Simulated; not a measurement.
**Lattice parameter a of some phosphides, arsenides and antimonides**

Method: LDA (plane waves, PAW). References are measured values corrected to a static lattice or taken at low temperature (these still hold zero-point motion).

Values in Å.

```json
[
 {"solid": "zinc-blende AlP", "reference": "5.451", "LDA": "5.434", "error (%)": "-0.31"},
 {"solid": "zinc-blende AlAs", "reference": "5.649", "LDA": "?", "error (%)": "?"},
 {"solid": "zinc-blende InSb", "reference": "6.468", "LDA": "6.450", "error (%)": "-0.28"},
 {"solid": "zinc-blende GaP", "reference": "5.439", "LDA": "5.391", "error (%)": "-0.88"},
 {"solid": "zinc-blende BP", "reference": "4.525", "LDA": "4.490", "error (%)": "-0.77"},
 {"solid": "zinc-blende InP", "reference": "5.858", "LDA": "5.827", "error (%)": "-0.53"},
 {"solid": "zinc-blende InAs", "reference": "6.047", "LDA": "6.026", "error (%)": "-0.35"},
 {"solid": "zinc-blende GaAs", "reference": "5.64", "LDA": "5.603", "error (%)": "-0.66"}
]
```

Problem. Estimate the withheld LDA value.

Solution. The errors of the other rows run from -0.88 % to -0.28 %, with a median of -0.53 %; carried to the reference 5.649 it gives 5.619 Å. The run gives 5.629 Å (-0.35 %); the row was picked among those where that median comes within half of the row's own error. Over these 8 solids the mean error is -0.52 %, the mean absolute error 0.52 % (median 0.44 %), and the worst case zinc-blende GaP at -0.88 %; the value is too low in 8 of 8 cases.

All these references are brought to a static lattice.

Spin–orbit coupling is left out, also for the solids with elements from indium on (zinc-blende InSb, zinc-blende InP, zinc-blende InAs); its size isn't shown.

Differences are worked out from the printed values.

Caveats: the gap of the solid is closed in this run (zinc-blende InSb, zinc-blende InAs). The program's density-functional and Hartree–Fock values are scalar-relativistic unless marked +SOC, with PAW data made under PBE.

Not in this set, of the phosphides, arsenides and antimonides with a reference value in our tables and a result at some level: 14 for a reference at room or unstated temperature (zinc-blende BAs, chalcopyrite CdGeAs2, zinc-blende GaSb, anti-La2O3-type Mg3Sb2, NiAs-type MnAs and 9 more). These can be a level's worst cases. At least 3 more with a reference value are held back for tests. Layered and molecular crystals are counted apart.

References as tabulated in Mejia-Rodriguez and Trickey (2018), arXiv:1807.09216.

The program is a code for electronic structure.
